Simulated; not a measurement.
Bulk crystal (ScPd₃) after relaxation:

Space group Pm-3m (No. 221). a = 4.008 Å, b = 4.008 Å, c = 4.008 Å, α = 90.00°, β = 90.00°, γ = 90.00°
```csv
atom,site,symmetry,x,y,z
Sc,1a,m-3m,0.0000,0.0000,0.0000
Pd,3c,4/mm.m,0.0000,0.5000,0.5000
```

Miller indices refer to the conventional cell of Pm-3m (No. 221), a = 4.008 Å, b = 4.008 Å, c = 4.008 Å, α = 90.00°, β = 90.00°, γ = 90.00°.

Consider the (100) slab of 5 planes, 8.0 Å thick with 15 Å of vacuum as cut; outer planes ScPd (top) and ScPd (bottom), all atoms relaxed.

Level of theory: DFT PBE, scalar-relativistic, plane waves, PAW. Cutoff 420 eV; k points 9×9×1 on the computed 10-atom cell (Γ-centred); Gaussian smearing, width 0.10 eV; no spin polarisation. The cell repeats along c with a dipole correction in the vacuum.

The slab isn't stoichiometric (Sc3Pd7), so its surface energy depends on the chemical potentials; it is given with the excess atoms taken from the element's standard state, a limit at which the compound may itself be unstable, so the figure can be too low.

(1) Estimate the surface energy with the excess atoms taken from the elements.

(2) Predict the work function.

(3) The top two planes lie 2.004 Å apart in the bulk. How does relaxation change this?

Answers

(1) 0.84 J/m².

(2) 4.06 eV.

(3) The spacing becomes 1.896 Å (-5.4 %), and the top plane rumples by 0.122 Å.

Timing: 6 of the runs behind this needed 4 s to 4.7 min of wall time each (median 26 s), on one thread (processor not recorded). Of these: PBE single point (2 runs, 4 to 10 atoms), 4 to 63 s each; PBE cell relaxation (4 atoms), 42 s; PBE relaxation (10 atoms), 4.7 min. Each time covers all that its run computed. The program was a development build.
